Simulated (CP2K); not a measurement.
# CH4O (SMILES CO): AM1

What is the vertical ionisation energy of CH4O at AM1? 

Program for the calculation: CP2K 2026.2.

1 further run of the same task is left out (it didn't finish).

**Experimental background.**

From NIST CCCBDB, for the gas: vertical ionisation energy 10.96 eV; dipole moment 1.7 D.

The results are compared with them further down.

### 1 The molecule

The species is CH4O (6 atoms), meant as a singlet with charge 0. SMILES: `CO`. The coordinates come from a PBE0-D4/def2-TZVP relaxation.

Bond lengths: C1–O2 1.409 Å, C1–H3 1.090 Å, C1–H4 1.097 Å, C1–H5 1.097 Å, O2–H6 0.959 Å. Angles: C1–O2–H6 108.5°, O2–C1–H3 107.0°, O2–C1–H4 112.4°, O2–C1–H5 112.4°, H3–C1–H4 108.1°, H3–C1–H5 108.1°, H4–C1–H5 108.6°.

### 2 The energy at AM1

The input, molecule.xyz:

```xyz
6

C     -0.088400    -0.207400    -0.275700
O     -0.165000     0.316500     1.030100
H     -0.864700    -0.968400    -0.360900
H      0.878800    -0.683600    -0.479200
H     -0.272700     0.554400    -1.043400
H      0.512100     0.988500     1.129100
```

The input, mol.inp:

```
&GLOBAL
    PROJECT mol
    RUN_TYPE ENERGY
    PRINT_LEVEL MEDIUM
&END GLOBAL
&FORCE_EVAL
    METHOD QUICKSTEP
    &DFT
        &QS
            METHOD AM1
            EPS_DEFAULT 1.0E-10
            &SE
                &COULOMB
                    CUTOFF [angstrom] 50
                    RC_RANGE [angstrom] 0
                &END COULOMB
                &EXCHANGE
                    CUTOFF [angstrom] 50
                    RC_RANGE [angstrom] 0
                &END EXCHANGE
            &END SE
        &END QS
        &POISSON
            PERIODIC NONE
            POISSON_SOLVER ANALYTIC
        &END POISSON
        &SCF
            SCF_GUESS ATOMIC
            EPS_SCF 1.0E-07
            MAX_SCF 150
            ADDED_MOS 2
            &DIAGONALIZATION
                ALGORITHM STANDARD
            &END DIAGONALIZATION
            &MIXING
                METHOD DIRECT_P_MIXING
                ALPHA 0.4
            &END MIXING
        &END SCF
        ! extra output
        &PRINT
            &MOMENTS
                PERIODIC F
                REFERENCE COM
                MAX_MOMENT 1
            &END MOMENTS
            &MO ON
                ENERGIES T
                OCCUPATION_NUMBERS T
                NDIGITS 6
                &EACH
                    QS_SCF 0
                &END EACH
                ADD_LAST NUMERIC
            &END MO
            &HIRSHFELD OFF
            &END HIRSHFELD
        &END PRINT
    &END DFT
    ! structure
    &SUBSYS
        ! box in angstrom
        &CELL
            ABC 17.7 18 18.2
            PERIODIC NONE
        &END CELL
        &TOPOLOGY
            COORD_FILE_NAME molecule.xyz
            COORD_FILE_FORMAT XYZ
            &CENTER_COORDINATES
            &END CENTER_COORDINATES
        &END TOPOLOGY
    &END SUBSYS
&END FORCE_EVAL
```

Started as:

```sh
$ OMP_NUM_THREADS=1 cp2k.psmp -i mol.inp -o mol.out
```

Log:

```text
CP2K| version string:                                       CP2K version 2026.2
[...]
 GLOBAL| Method name                                                        CP2K
[...]
 GLOBAL| Run type                                                         ENERGY
[...]
                             - Atoms:                                          6
[...]
                             - Spherical basis functions:                     12
[...]
 Number of electrons:                                                         14
[...]
     1 P_Mix/Diag. 0.40E+00    0.0     0.76332421       -14.7750576034 -1.48E+01
[...]
    15 DIIS/Diag.  0.57E-07    0.0     0.00000009       -18.5201220362 -1.79E-12
  *** SCF run converged in    15 steps ***
  Core-core repulsion energy [eV]:                            568.57941188312168
  Core Hamiltonian energy [eV]:                              -811.22948683544610
  Two-electron integral energy [eV]:                         -522.61614969018865
  Electronic energy [eV]:                                   -1072.53756168054042
  Total energy [eV]:                                         -503.95814979741868
  Atomic reference energy [eV]:                               501.53166118639365
  Heat of formation [kcal/mol]:                               -55.95616111149792
[...]
 SE_DIPOLE| Moment [Debye]         -1.00201454      -0.37459099       1.21284738
 SE_DIPOLE| Derivative [a.u.]       0.00000000       0.00000000       0.00000000
 ENERGY| Total FORCE_EVAL ( QS ) energy [hartree]            -18.520122036204171
[...]
```

Run time: 0.28 s. Hardware: 1 thread of Arm Neoverse V1, shared host.

### 3 The doublet cation, same level

molecule.xyz is that of step 2.

The input, molecule.inp:

```
&GLOBAL
  PROJECT molecule
  RUN_TYPE ENERGY
  PRINT_LEVEL MEDIUM
&END GLOBAL
&FORCE_EVAL
  METHOD QUICKSTEP
  &DFT
    CHARGE 1
    MULTIPLICITY 2
    UNRESTRICTED_KOHN_SHAM T
    &QS
      METHOD AM1
      EPS_DEFAULT 1.0E-10
      &SE
        &COULOMB
          CUTOFF [angstrom] 50
          RC_RANGE [angstrom] 0
        &END COULOMB
        &EXCHANGE
          CUTOFF [angstrom] 50
          RC_RANGE [angstrom] 0
        &END EXCHANGE
      &END SE
    &END QS
    &POISSON
      PERIODIC NONE
      POISSON_SOLVER ANALYTIC
    &END POISSON
    &SCF
      SCF_GUESS ATOMIC
      EPS_SCF 1.0E-07
      MAX_SCF 150
      ADDED_MOS 2
      &DIAGONALIZATION
        ALGORITHM STANDARD
      &END DIAGONALIZATION
      &MIXING
        METHOD DIRECT_P_MIXING
        ALPHA 0.4
      &END MIXING
    &END SCF
    &PRINT
      &MOMENTS
        PERIODIC F
        REFERENCE COM
        MAX_MOMENT 1
      &END MOMENTS
      &MO ON
        ENERGIES T
        OCCUPATION_NUMBERS T
        NDIGITS 6
        &EACH
          QS_SCF 0
        &END EACH
        ADD_LAST NUMERIC
      &END MO
      &HIRSHFELD OFF
      &END HIRSHFELD
    &END PRINT
  &END DFT
  &SUBSYS
    &CELL
      ABC 17.7 18 18.2
      PERIODIC NONE
    &END CELL
    &TOPOLOGY
      COORD_FILE_NAME molecule.xyz
      COORD_FILE_FORMAT XYZ
      &CENTER_COORDINATES
      &END CENTER_COORDINATES
    &END TOPOLOGY
  &END SUBSYS
&END FORCE_EVAL
```

Started as:

```sh
$ OMP_NUM_THREADS=1 cp2k.psmp -i molecule.inp -o molecule.out
```

Log:

```text
CP2K| version string:                                       CP2K version 2026.2
[...]
 GLOBAL| Method name                                                        CP2K
[...]
 GLOBAL| Run type                                                         ENERGY
[...]
                             - Atoms:                                          6
[...]
                             - Spherical basis functions:                     12
[...]
 Number of electrons:                                                          7
[...]
     1 P_Mix/Diag. 0.40E+00    0.0     0.37900728       -14.2634461476 -1.43E+01
[...]
    24 DIIS/Diag.  0.92E-07    0.0     0.00000009       -18.1255763938 -1.39E-13
  *** SCF run converged in    24 steps ***
  Core-core repulsion energy [eV]:                            568.57941188312168
  Core Hamiltonian energy [eV]:                              -770.07434823382050
  Two-electron integral energy [eV]:                         -583.45416104439357
  Electronic energy [eV]:                                   -1061.80142875601723
  Total energy [eV]:                                         -493.22201687289561
  Atomic reference energy [eV]:                               501.53166118639365
  Heat of formation [kcal/mol]:                               191.62496533989881
[...]
 SE_DIPOLE| Moment [Debye]         -1.53288961      -0.79964356       1.36761738
 SE_DIPOLE| Derivative [a.u.]       0.00000000       0.00000000       0.00000000
 ENERGY| Total FORCE_EVAL ( QS ) energy [hartree]            -18.125576393795164
[...]
```

It took 0.32 s on 1 thread of Arm Neoverse V1, shared host.

### 4 Results

At AM1:

| quantity | value |
| --- | --- |
| singlet CH4O: total energy | -18.52012 Eh |
| singlet CH4O: dipole moment | 1.62 D |
| singlet CH4O: HOMO energy | -11.17 eV |
| singlet CH4O: LUMO energy | 3.73 eV |
| singlet CH4O: HOMO–LUMO gap | 14.91 eV |
| singlet CH4O: heat of formation | -56.0 kcal/mol |
| doublet cation: total energy | -18.12558 Eh |
| doublet cation: HOMO energy (highest over α and β) | -20.05 eV |
| doublet cation: LUMO energy (lowest over α and β) | -10.26 eV |
| doublet cation: heat of formation | 191.6 kcal/mol |
| vertical ionisation energy (to the doublet cation) | 10.736 eV |

**Reading.** The vertical ionisation energy comes to 10.74 eV (1036 kJ/mol). The measured vertical value is 10.96 eV (NIST CCCBDB): this level is 0.22 eV (2.0 %) too low. Experiment gives 1.70 D for the dipole moment (NIST CCCBDB), so the computed value is 0.08 D (5 %) too low.
